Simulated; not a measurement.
InAgSe₂ (chalcopyrite, I-42d), a = b = 6.0627 Å, c = 11.8770 Å, α = β = γ = 90.00°; the cell used has 8 atoms.

The unnamed program at the PBEsol level (PAW) gives no gap without spin–orbit coupling.

Task: What happens when spin–orbit coupling is switched on?

Result: A gap of about 0.03 eV opens (the smaller of those on the k-mesh and on the standard path; no search for the edges was made).

The cell was relaxed with PBEsol under the symmetry of its start. The run is not spin-polarised. The measured gap is 1.24 eV (direct or pseudo-direct at Γ; temperature not stated; as given in Arghya Ghosh, Subrata Jana, Dimple Rani et al., Physical review. B. (2024), arXiv:2401.16805), which this level misses.

Potentials: the later of the program's two PAW sets.
